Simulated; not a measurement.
# Ladder of methods for the band gap of rutile GeO2

Reference value: 4.68 eV (measured, temperature not stated, no zero-point or thermal correction, direct (forbidden), UV absorption; as tabulated in Mengle et al. (2019), arXiv:1905.10301).

### Question
What do PBEsol+SOC, rVV10, r²SCAN+rVV10, G0W0@PBE+SOC give, and how far is each from the reference?

### Answer

| level (code) | value (eV) | cell (Å³/atom) | difference (eV) |
|---|---|---|---|
| PBEsol+SOC | 1.85 (direct) | 9.23 | -2.83 |
| rVV10 | 0.89 | 9.88 | -3.79 |
| r²SCAN+rVV10 | 2.57 | 9.25 | -2.11 |
| G0W0@PBE+SOC | 4.07 | 9.26 | -0.61 |

Closest of the ranked levels: G0W0@PBE+SOC (-0.61 eV). Farthest off among them: rVV10 (-3.79 eV). Of the ranked levels only G0W0@PBE+SOC lands within 1 eV. All 4 levels lie below the reference.

Semilocal Kohn–Sham gaps run low as a rule, and all computed gaps are for a static lattice, while measured ones hold electron–phonon shifts unless said otherwise. Spin–orbit coupling is included only where a level's name says +SOC; with heavier elements it mostly lowers gaps and can invert bands.  rVV10, r²SCAN+rVV10: the gap is read on the k mesh or supercell of the run alone and can be too large. G0W0@PBE+SOC: filled d or f shells below the valence bands can shift G0W0 gaps through exchange with them, which wasn't tested here. G0W0@PBE+SOC: spin–orbit coupling enters as the shift of the gap found with a semilocal functional. PBEsol+SOC is at a measured cell with atoms relaxed with PBEsol; G0W0@PBE+SOC at a slightly different measured cell with published atomic positions; rVV10 at the level's own relaxed cell; r²SCAN+rVV10 at the level's own equilibrium cell. Cutoffs and k meshes differ between the levels. The program's density-functional and Hartree–Fock values are scalar-relativistic unless marked +SOC, with PAW data made under PBE.

Differences are worked out from the printed values.

The program is a quantum-chemistry and plane-wave code.
